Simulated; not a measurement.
### Question
SiC (4H polytype, P6_3mc) is relaxed with plane-wave PAW HSE06. What lattice parameters of the conventional cell result?

### Answer
a = 3.073 Å, c = 10.056 Å.

### Question
Give the free coordinates with the occupied sites.

### Answer
In one choice of origin and axes:

| atom | site | symmetry | x | y | z |
|---|---|---|---|---|---|
| Si | 2b | 3m. | 0.3333 | 0.6667 | 0.4378 |
| Si | 2a | 3m. | 0.0000 | 0.0000 | 0.1879 |
| C | 2b | 3m. | 0.3333 | 0.6667 | 0.2498 |
| C | 2a | 3m. | 0.0000 | 0.0000 | 0.0004 |

### Question
Is it a metal or does it have a gap at this level?

### Answer
A gap of 3.15 eV, indirect.

Measured, for comparison: gap (eV) 3.26 [temperature not stated; as given in Daiki Deguchi, Kazunori Sato, Hiori Kino et al., Japanese Journal of Applied Physics (2016), arXiv:1512.06930] against 3.15. The calculation is for a static lattice.

The HSE06 relaxation kept the symmetry of its start. The hybrid was solved on a coarse mesh, the path and, where they were found, the r²SCAN edge points; its band edges are the extreme levels among these.

Potentials: the later of the program's two PAW sets.
